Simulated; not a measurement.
# AlH₃O (triplet): B3LYP, r2SCAN0, wB97M-V over a scan of the distance Al1–H4 along a hydrogen transfer, cc-pVDZ, part 2 of 3

Gaussian basis; cc-pVDZ, all electrons in the functionals. Earlier steps stand in the parts before.

**15. r2SCAN0, 1.753 Å**

in.yaml reads:

```yaml
crystal:
  periodic: [false, false, false]
  atoms:
    - {symbol: Al, position_ang: [-1.034821, 0.000000, 0.000000]}
    - {symbol: H, position_ang: [-1.827745, 1.373384, 0.000000]}
    - {symbol: H, position_ang: [-1.827745, -1.373384, 0.000000]}
    - {symbol: H, position_ang: [0.718179, 0.000000, 0.000000]}
    - {symbol: O, position_ang: [1.930179, 0.000000, 0.000000]}
basis:
  gaussian: {orbitals: cc-pVDZ}
magnetization: {spin_polarized: true, initial_magnetization: 2}
hamiltonian: {xc: {name: r2SCAN0}}
```

Started as:

```sh
> dft run in.yaml --threads 1 --pin off --events-out ev --progress --plain --max-ram 2393MiB
```

What it wrote, cut to the lines that bear on the results:

```text
Functional definition: r2SCAN0
  name "r2SCAN0"
  cite "Bursch, Neugebauer, Ehlert & Grimme, J. Chem. Phys. 156, 134105 (2022) doi:10.1063/5.0086040"
  cite "Furness, Kaplan, Ning, Perdew & Sun, J. Phys. Chem. Lett. 11, 8208 (2020) doi:10.1021/acs.jpclett.0c02405"
  cite "Furness, Kaplan, Ning, Perdew & Sun, J. Phys. Chem. Lett. 11, 9248 (2020) doi:10.1021/acs.jpclett.0c03077"
  parent r2scan
[...]
438 factors; integrals over basis functions are off by at most 1.9e-3 eV
[...]
mean field -8685.69408006 eV, -319.1933700673 hartree, gradient 6.4e-6 eV, S^2 2.014372; 1 other end points of the search recorded, 0 dependent functions left out
reference -8685.69409161 eV, -319.1933704917 hartree; 13, 11 occupied and 34, 36 virtual orbitals, 438 factors
Total energy: -8685.69409161 eV, -319.1933704917 hartree
```

Wall time 2.1 s (1 thread of AMD EPYC 9R45, shared host).

From the report: ⟨S²⟩ of the determinant 2.014 (pure triplet: 2.00).

From 1.586 Å: -23.9 kJ/mol.

**16. r2SCAN0, 1.808 Å**

in.yaml reads:

```yaml
crystal:
  periodic: [false, false, false]
  atoms:
    - {symbol: Al, position_ang: [-1.036026, 0.000000, 0.000000]}
    - {symbol: H, position_ang: [-1.828950, 1.373384, 0.000000]}
    - {symbol: H, position_ang: [-1.828950, -1.373384, 0.000000]}
    - {symbol: H, position_ang: [0.771974, 0.000000, 0.000000]}
    - {symbol: O, position_ang: [1.928974, 0.000000, 0.000000]}
basis:
  gaussian: {orbitals: cc-pVDZ}
magnetization: {spin_polarized: true, initial_magnetization: 2}
hamiltonian: {xc: {name: r2SCAN0}}
```

Same command.

What it wrote, cut to the lines that bear on the results:

```text
Functional definition: r2SCAN0
  name "r2SCAN0"
  cite "Bursch, Neugebauer, Ehlert & Grimme, J. Chem. Phys. 156, 134105 (2022) doi:10.1063/5.0086040"
  cite "Furness, Kaplan, Ning, Perdew & Sun, J. Phys. Chem. Lett. 11, 8208 (2020) doi:10.1021/acs.jpclett.0c02405"
  cite "Furness, Kaplan, Ning, Perdew & Sun, J. Phys. Chem. Lett. 11, 9248 (2020) doi:10.1021/acs.jpclett.0c03077"
  parent r2scan
[...]
437 factors; integrals over basis functions are off by at most 2.0e-3 eV
[...]
mean field -8685.79941814 eV, -319.1972411702 hartree, gradient 3.9e-6 eV, S^2 2.012690; 1 other end points of the search recorded, 0 dependent functions left out
reference -8685.79942979 eV, -319.1972415987 hartree; 13, 11 occupied and 34, 36 virtual orbitals, 437 factors
Total energy: -8685.79942979 eV, -319.1972415987 hartree
```

It took 2.1 s on 1 thread of AMD EPYC 9R45, shared host.

From the report: ⟨S²⟩ of the determinant 2.013 (pure triplet: 2.00).

From 1.586 Å: -34.1 kJ/mol.

**17. r2SCAN0, 1.864 Å**

in.yaml reads:

```yaml
crystal:
  periodic: [false, false, false]
  atoms:
    - {symbol: Al, position_ang: [-1.037253, 0.000000, 0.000000]}
    - {symbol: H, position_ang: [-1.830177, 1.373384, 0.000000]}
    - {symbol: H, position_ang: [-1.830177, -1.373384, 0.000000]}
    - {symbol: H, position_ang: [0.826747, 0.000000, 0.000000]}
    - {symbol: O, position_ang: [1.927747, 0.000000, 0.000000]}
basis:
  gaussian: {orbitals: cc-pVDZ}
magnetization: {spin_polarized: true, initial_magnetization: 2}
hamiltonian: {xc: {name: r2SCAN0}}
```

Same command.

What it wrote, cut to the lines that bear on the results:

```text
Functional definition: r2SCAN0
  name "r2SCAN0"
  cite "Bursch, Neugebauer, Ehlert & Grimme, J. Chem. Phys. 156, 134105 (2022) doi:10.1063/5.0086040"
  cite "Furness, Kaplan, Ning, Perdew & Sun, J. Phys. Chem. Lett. 11, 8208 (2020) doi:10.1021/acs.jpclett.0c02405"
  cite "Furness, Kaplan, Ning, Perdew & Sun, J. Phys. Chem. Lett. 11, 9248 (2020) doi:10.1021/acs.jpclett.0c03077"
  parent r2scan
[...]
437 factors; integrals over basis functions are off by at most 1.9e-3 eV
[...]
mean field -8685.90840205 eV, -319.2012462551 hartree, gradient 9.5e-7 eV, S^2 2.010695; 1 other end points of the search recorded, 0 dependent functions left out
reference -8685.90841382 eV, -319.2012466876 hartree; 13, 11 occupied and 34, 36 virtual orbitals, 437 factors
Total energy: -8685.90841382 eV, -319.2012466876 hartree
```

It took 2.2 s on 1 thread of AMD EPYC 9R45, shared host.

From the report: ⟨S²⟩ of the determinant 2.011 (pure triplet: 2.00).

From 1.586 Å: -44.6 kJ/mol.

**18. r2SCAN0, 1.919 Å**

in.yaml reads:

```yaml
crystal:
  periodic: [false, false, false]
  atoms:
    - {symbol: Al, position_ang: [-1.038458, 0.000000, 0.000000]}
    - {symbol: H, position_ang: [-1.831382, 1.373384, 0.000000]}
    - {symbol: H, position_ang: [-1.831382, -1.373384, 0.000000]}
    - {symbol: H, position_ang: [0.880542, 0.000000, 0.000000]}
    - {symbol: O, position_ang: [1.926542, 0.000000, 0.000000]}
basis:
  gaussian: {orbitals: cc-pVDZ}
magnetization: {spin_polarized: true, initial_magnetization: 2}
hamiltonian: {xc: {name: r2SCAN0}}
```

Same command.

What it wrote, cut to the lines that bear on the results:

```text
Functional definition: r2SCAN0
  name "r2SCAN0"
  cite "Bursch, Neugebauer, Ehlert & Grimme, J. Chem. Phys. 156, 134105 (2022) doi:10.1063/5.0086040"
  cite "Furness, Kaplan, Ning, Perdew & Sun, J. Phys. Chem. Lett. 11, 8208 (2020) doi:10.1021/acs.jpclett.0c02405"
  cite "Furness, Kaplan, Ning, Perdew & Sun, J. Phys. Chem. Lett. 11, 9248 (2020) doi:10.1021/acs.jpclett.0c03077"
  parent r2scan
[...]
437 factors; integrals over basis functions are off by at most 1.6e-3 eV
[...]
mean field -8685.99329505 eV, -319.2043660153 hartree, gradient 8.0e-6 eV, S^2 2.008959; 1 other end points of the search recorded, 0 dependent functions left out
reference -8685.99330691 eV, -319.2043664512 hartree; 13, 11 occupied and 34, 36 virtual orbitals, 437 factors
Total energy: -8685.99330691 eV, -319.2043664512 hartree
```

It took 2.2 s on 1 thread of AMD EPYC 9R45, shared host.

From the report: ⟨S²⟩ of the determinant 2.009 (pure triplet: 2.00).

From 1.586 Å: -52.8 kJ/mol.

**19. r2SCAN0, 1.975 Å**

in.yaml reads:

```yaml
crystal:
  periodic: [false, false, false]
  atoms:
    - {symbol: Al, position_ang: [-1.039685, 0.000000, 0.000000]}
    - {symbol: H, position_ang: [-1.832609, 1.373384, 0.000000]}
    - {symbol: H, position_ang: [-1.832609, -1.373384, 0.000000]}
    - {symbol: H, position_ang: [0.935315, 0.000000, 0.000000]}
    - {symbol: O, position_ang: [1.925315, 0.000000, 0.000000]}
basis:
  gaussian: {orbitals: cc-pVDZ}
magnetization: {spin_polarized: true, initial_magnetization: 2}
hamiltonian: {xc: {name: r2SCAN0}}
```

Launched as before.

What it wrote, cut to the lines that bear on the results:

```text
Functional definition: r2SCAN0
  name "r2SCAN0"
  cite "Bursch, Neugebauer, Ehlert & Grimme, J. Chem. Phys. 156, 134105 (2022) doi:10.1063/5.0086040"
  cite "Furness, Kaplan, Ning, Perdew & Sun, J. Phys. Chem. Lett. 11, 8208 (2020) doi:10.1021/acs.jpclett.0c02405"
  cite "Furness, Kaplan, Ning, Perdew & Sun, J. Phys. Chem. Lett. 11, 9248 (2020) doi:10.1021/acs.jpclett.0c03077"
  parent r2scan
[...]
437 factors; integrals over basis functions are off by at most 1.4e-3 eV
[...]
mean field -8686.02051404 eV, -319.2053662947 hartree, gradient 1.3e-6 eV, S^2 2.007634; 1 other end points of the search recorded, 0 dependent functions left out
reference -8686.02052598 eV, -319.2053667336 hartree; 13, 11 occupied and 34, 36 virtual orbitals, 437 factors
Total energy: -8686.02052598 eV, -319.2053667336 hartree
```

Run time: 2.2 s. Hardware: 1 thread of AMD EPYC 9R45, shared host.

From the report: ⟨S²⟩ of the determinant 2.008 (pure triplet: 2.00).

From 1.586 Å: -55.4 kJ/mol.

**20. wB97M-V, 1.475 Å**

in.yaml reads:

```yaml
crystal:
  periodic: [false, false, false]
  atoms:
    - {symbol: Al, position_ang: [-1.028730, 0.000000, 0.000000]}
    - {symbol: H, position_ang: [-1.821654, 1.373384, 0.000000]}
    - {symbol: H, position_ang: [-1.821654, -1.373384, 0.000000]}
    - {symbol: H, position_ang: [0.446270, 0.000000, 0.000000]}
    - {symbol: O, position_ang: [1.936270, 0.000000, 0.000000]}
basis:
  gaussian: {orbitals: cc-pVDZ}
magnetization: {spin_polarized: true, initial_magnetization: 2}
hamiltonian: {xc: {name: wB97M-V}}
output: {orbitals: {seedname: orbitals}}
```

The command is unchanged.

What it wrote, cut to the lines that bear on the results:

```text
Functional definition: wB97M-V
  name "wB97M-V"
  cite "Mardirossian & Head-Gordon, J. Chem. Phys. 144, 214110 (2016) doi:10.1063/1.4952647"
  cite "Becke, J. Chem. Phys. 107, 8554 (1997) doi:10.1063/1.475007"
  cite "Vydrov & Van Voorhis, J. Chem. Phys. 133, 244103 (2010) doi:10.1063/1.3521275"
  # Of w^i u^j: cxij and so on, Table III.
[...]
  gx(w, u) = 1 - cx + cx01*u + cx10*w
[...]
435 factors; integrals over basis functions are off by at most 1.5e-3 eV
151 factors; integrals over basis functions are off by at most 3.7e-5 eV
[...]
mean field -8685.85683605 eV, -319.1993512398 hartree, gradient 5.2e-6 eV, S^2 2.006788; 2 other end points of the search recorded, 0 dependent functions left out
reference -8685.85688088 eV, -319.1993528870 hartree; 13, 11 occupied and 34, 36 virtual orbitals, 435 factors
Total energy: -8685.85688088 eV, -319.1993528870 hartree
```

Wall time 4.6 s (1 thread of AMD EPYC 9R45, shared host).

From the report: ⟨S²⟩ of the determinant 2.007 (pure triplet: 2.00).

**21. wB97M-V, 1.586 Å**

in.yaml reads:

```yaml
crystal:
  periodic: [false, false, false]
  atoms:
    - {symbol: Al, position_ang: [-1.031159, 0.000000, 0.000000]}
    - {symbol: H, position_ang: [-1.824083, 1.373384, 0.000000]}
    - {symbol: H, position_ang: [-1.824083, -1.373384, 0.000000]}
    - {symbol: H, position_ang: [0.554688, 0.000000, 0.000000]}
    - {symbol: O, position_ang: [1.933841, 0.000000, 0.000000]}
basis:
  gaussian: {orbitals: cc-pVDZ}
magnetization: {spin_polarized: true, initial_magnetization: 2}
hamiltonian: {xc: {name: wB97M-V}}
output: {forces: true, orbitals: {seedname: orbitals}}
```

Same command.

What it wrote:

```text
Functional definition: wB97M-V
  name "wB97M-V"
  cite "Mardirossian & Head-Gordon, J. Chem. Phys. 144, 214110 (2016) doi:10.1063/1.4952647"
  cite "Becke, J. Chem. Phys. 107, 8554 (1997) doi:10.1063/1.475007"
  cite "Vydrov & Van Voorhis, J. Chem. Phys. 133, 244103 (2010) doi:10.1063/1.3521275"
  # Of w^i u^j: cxij and so on, Table III.
  parameter omega = 0.3/bohr
  parameter cx = 0.15
  parameter cx01 = 1.007
  parameter cx10 = 0.259
  parameter css00 = 0.443
  parameter css04 = -1.437
  parameter css10 = -4.535
  parameter css20 = -3.390
  parameter css43 = 4.278
  parameter cos00 = 1.000
  parameter cos10 = 1.358
  parameter cos20 = 2.924
  parameter cos21 = -8.812
  parameter cos60 = -1.390
  parameter cos61 = 9.142
  parameter b = 6.0
  parameter c = 0.01
  gx(w, u) = 1 - cx + cx01*u + cx10*w
  gss(w, u) = css00 + css04*u^4 + css10*w + css20*w^2 + css43*w^4*u^3
  gos(w, u) = cos00 + cos10*w + (cos20 + cos21*u)*w^2 + (cos60 + cos61*u)*w^6
  exchange = spin_sum(e_x_unif_sr(omega)*gx(b97_w, b97_u_x)) + cx*exact_x_sr(omega) + exact_x_lr(omega)
  correlation = spin_sum(e_c_pw_mod_same_spin*gss(b97_w, b97_u_same))
      + integral(e_c_pw_mod_opposite_spin*gos(b97_w_opposite, b97_u_opposite)) + vv10(b, c)
439 factors; integrals over basis functions are off by at most 1.3e-3 eV
151 factors; integrals over basis functions are off by at most 3.9e-5 eV
mean field evaluation 1: about -8683.6046 eV, gradient 1.8e1 eV
mean field evaluation 2: about -8684.0647 eV, gradient 2.1e1 eV
mean field evaluation 4: about -8685.9921 eV, gradient 6.1e-1 eV
mean field evaluation 8: about -8686.0230 eV, gradient 1.1e-1 eV
mean field evaluation 16: about -8686.0232 eV, gradient 1.5e-4 eV
mean field evaluation 32: about -8686.0232 eV, gradient 8.7e-6 eV
mean field -8686.02318525 eV, -319.2054644601 hartree, gradient 8.7e-6 eV, S^2 2.008930; 1 other end points of the search recorded, 0 dependent functions left out
the calculation of the forces begins
reference -8686.02323008 eV, -319.2054661073 hartree; 13, 11 occupied and 34, 36 virtual orbitals, 439 factors
Total energy: -8686.02323008 eV, -319.2054661073 hartree
Atom 0 at    -1.031159     0.000000     0.000000 Å, force    -1.313084     0.000000    -0.000000 eV/Å
Atom 1 at    -1.824083     1.373384     0.000000 Å, force     0.043286     0.035279    -0.000000 eV/Å
Atom 2 at    -1.824083    -1.373384     0.000000 Å, force     0.043286    -0.035279     0.000000 eV/Å
Atom 3 at     0.554688     0.000000     0.000000 Å, force     1.147894     0.000000    -0.000000 eV/Å
Atom 4 at     1.933841     0.000000     0.000000 Å, force     0.078617     0.000000    -0.000000 eV/Å
Dipole moment:    -0.277519    -0.000000    -0.000000 e Å
```

Run time: 5 s. Hardware: 1 thread of AMD EPYC 9R45, shared host.

From the report: ⟨S²⟩ of the determinant 2.009 (pure triplet: 2.00).

**22. wB97M-V, 1.641 Å**

in.yaml reads:

```yaml
crystal:
  periodic: [false, false, false]
  atoms:
    - {symbol: Al, position_ang: [-1.032367, 0.000000, 0.000000]}
    - {symbol: H, position_ang: [-1.825291, 1.373384, 0.000000]}
    - {symbol: H, position_ang: [-1.825291, -1.373384, 0.000000]}
    - {symbol: H, position_ang: [0.608633, 0.000000, 0.000000]}
    - {symbol: O, position_ang: [1.932633, 0.000000, 0.000000]}
basis:
  gaussian: {orbitals: cc-pVDZ}
magnetization: {spin_polarized: true, initial_magnetization: 2}
hamiltonian: {xc: {name: wB97M-V}}
output: {forces: true, orbitals: {seedname: orbitals}}
```

Launched as before.

What it wrote:

```text
Functional definition: wB97M-V
  name "wB97M-V"
  cite "Mardirossian & Head-Gordon, J. Chem. Phys. 144, 214110 (2016) doi:10.1063/1.4952647"
  cite "Becke, J. Chem. Phys. 107, 8554 (1997) doi:10.1063/1.475007"
  cite "Vydrov & Van Voorhis, J. Chem. Phys. 133, 244103 (2010) doi:10.1063/1.3521275"
  # Of w^i u^j: cxij and so on, Table III.
  parameter omega = 0.3/bohr
  parameter cx = 0.15
  parameter cx01 = 1.007
  parameter cx10 = 0.259
  parameter css00 = 0.443
  parameter css04 = -1.437
  parameter css10 = -4.535
  parameter css20 = -3.390
  parameter css43 = 4.278
  parameter cos00 = 1.000
  parameter cos10 = 1.358
  parameter cos20 = 2.924
  parameter cos21 = -8.812
  parameter cos60 = -1.390
  parameter cos61 = 9.142
  parameter b = 6.0
  parameter c = 0.01
  gx(w, u) = 1 - cx + cx01*u + cx10*w
  gss(w, u) = css00 + css04*u^4 + css10*w + css20*w^2 + css43*w^4*u^3
  gos(w, u) = cos00 + cos10*w + (cos20 + cos21*u)*w^2 + (cos60 + cos61*u)*w^6
  exchange = spin_sum(e_x_unif_sr(omega)*gx(b97_w, b97_u_x)) + cx*exact_x_sr(omega) + exact_x_lr(omega)
  correlation = spin_sum(e_c_pw_mod_same_spin*gss(b97_w, b97_u_same))
      + integral(e_c_pw_mod_opposite_spin*gos(b97_w_opposite, b97_u_opposite)) + vv10(b, c)
439 factors; integrals over basis functions are off by at most 1.2e-3 eV
151 factors; integrals over basis functions are off by at most 4.0e-5 eV
mean field evaluation 1: about -8683.2298 eV, gradient 2.0e1 eV
mean field evaluation 2: about -8683.3842 eV, gradient 2.5e1 eV
mean field evaluation 4: about -8686.0535 eV, gradient 6.8e-1 eV
mean field evaluation 8: about -8686.0848 eV, gradient 1.2e-1 eV
mean field evaluation 16: about -8686.0850 eV, gradient 6.7e-5 eV
mean field evaluation 32: about -8686.0850 eV, gradient 1.1e-7 eV
mean field -8686.08503993 eV, -319.2077375774 hartree, gradient 1.9e-9 eV, S^2 2.009668; 1 other end points of the search recorded, 0 dependent functions left out
the calculation of the forces begins
reference -8686.08508470 eV, -319.2077392229 hartree; 13, 11 occupied and 34, 36 virtual orbitals, 439 factors
Total energy: -8686.08508470 eV, -319.2077392229 hartree
Atom 0 at    -1.032367     0.000000     0.000000 Å, force    -0.965517     0.000000    -0.000000 eV/Å
Atom 1 at    -1.825291     1.373384     0.000000 Å, force     0.041027     0.047455     0.000000 eV/Å
Atom 2 at    -1.825291    -1.373384     0.000000 Å, force     0.041027    -0.047455     0.000000 eV/Å
Atom 3 at     0.608633     0.000000     0.000000 Å, force     1.138232    -0.000000    -0.000000 eV/Å
Atom 4 at     1.932633     0.000000     0.000000 Å, force    -0.254769     0.000000    -0.000000 eV/Å
Dipole moment:    -0.304586    -0.000000     0.000000 e Å
```

Run time: 10 s. Hardware: 1 thread of AMD EPYC 9R45, shared host.

From the report: ⟨S²⟩ of the determinant 2.010 (pure triplet: 2.00).

From 1.586 Å: -6.0 kJ/mol.

**23. wB97M-V, 1.697 Å**

in.yaml reads:

```yaml
crystal:
  periodic: [false, false, false]
  atoms:
    - {symbol: Al, position_ang: [-1.033594, 0.000000, 0.000000]}
    - {symbol: H, position_ang: [-1.826518, 1.373384, 0.000000]}
    - {symbol: H, position_ang: [-1.826518, -1.373384, 0.000000]}
    - {symbol: H, position_ang: [0.663406, 0.000000, 0.000000]}
    - {symbol: O, position_ang: [1.931406, 0.000000, 0.000000]}
basis:
  gaussian: {orbitals: cc-pVDZ}
magnetization: {spin_polarized: true, initial_magnetization: 2}
hamiltonian: {xc: {name: wB97M-V}}
output: {forces: true, orbitals: {seedname: orbitals}}
```

Launched as before.

What it wrote:

```text
Functional definition: wB97M-V
  name "wB97M-V"
  cite "Mardirossian & Head-Gordon, J. Chem. Phys. 144, 214110 (2016) doi:10.1063/1.4952647"
  cite "Becke, J. Chem. Phys. 107, 8554 (1997) doi:10.1063/1.475007"
  cite "Vydrov & Van Voorhis, J. Chem. Phys. 133, 244103 (2010) doi:10.1063/1.3521275"
  # Of w^i u^j: cxij and so on, Table III.
  parameter omega = 0.3/bohr
  parameter cx = 0.15
  parameter cx01 = 1.007
  parameter cx10 = 0.259
  parameter css00 = 0.443
  parameter css04 = -1.437
  parameter css10 = -4.535
  parameter css20 = -3.390
  parameter css43 = 4.278
  parameter cos00 = 1.000
  parameter cos10 = 1.358
  parameter cos20 = 2.924
  parameter cos21 = -8.812
  parameter cos60 = -1.390
  parameter cos61 = 9.142
  parameter b = 6.0
  parameter c = 0.01
  gx(w, u) = 1 - cx + cx01*u + cx10*w
  gss(w, u) = css00 + css04*u^4 + css10*w + css20*w^2 + css43*w^4*u^3
  gos(w, u) = cos00 + cos10*w + (cos20 + cos21*u)*w^2 + (cos60 + cos61*u)*w^6
  exchange = spin_sum(e_x_unif_sr(omega)*gx(b97_w, b97_u_x)) + cx*exact_x_sr(omega) + exact_x_lr(omega)
  correlation = spin_sum(e_c_pw_mod_same_spin*gss(b97_w, b97_u_same))
      + integral(e_c_pw_mod_opposite_spin*gos(b97_w_opposite, b97_u_opposite)) + vv10(b, c)
439 factors; integrals over basis functions are off by at most 1.0e-3 eV
151 factors; integrals over basis functions are off by at most 4.0e-5 eV
mean field evaluation 1: about -8682.3758 eV, gradient 2.3e1 eV
mean field evaluation 2: about -8681.3863 eV, gradient 3.2e1 eV
mean field evaluation 4: about -8686.1185 eV, gradient 8.1e-1 eV
mean field evaluation 8: about -8686.1534 eV, gradient 1.2e-1 eV
mean field evaluation 16: about -8686.1538 eV, gradient 1.3e-4 eV
mean field evaluation 32: about -8686.1538 eV, gradient 1.9e-6 eV
mean field -8686.15381103 eV, -319.2102648688 hartree, gradient 1.9e-6 eV, S^2 2.009775; 1 other end points of the search recorded, 0 dependent functions left out
the calculation of the forces begins
reference -8686.15385572 eV, -319.2102665111 hartree; 13, 11 occupied and 34, 36 virtual orbitals, 439 factors
Total energy: -8686.15385572 eV, -319.2102665111 hartree
Atom 0 at    -1.033594     0.000000     0.000000 Å, force    -0.772368    -0.000000     0.000000 eV/Å
Atom 1 at    -1.826518     1.373384     0.000000 Å, force     0.030538     0.063883     0.000000 eV/Å
Atom 2 at    -1.826518    -1.373384     0.000000 Å, force     0.030538    -0.063883    -0.000000 eV/Å
Atom 3 at     0.663406     0.000000     0.000000 Å, force     1.344667    -0.000000    -0.000000 eV/Å
Atom 4 at     1.931406     0.000000     0.000000 Å, force    -0.633375     0.000000    -0.000000 eV/Å
Dipole moment:    -0.321836    -0.000000    -0.000000 e Å
```

Run time: 4.8 s. Hardware: 1 thread of AMD EPYC 9R45, shared host.

From the report: ⟨S²⟩ of the determinant 2.010 (pure triplet: 2.00).

From 1.586 Å: -12.6 kJ/mol.

[end of part 2 of 3]
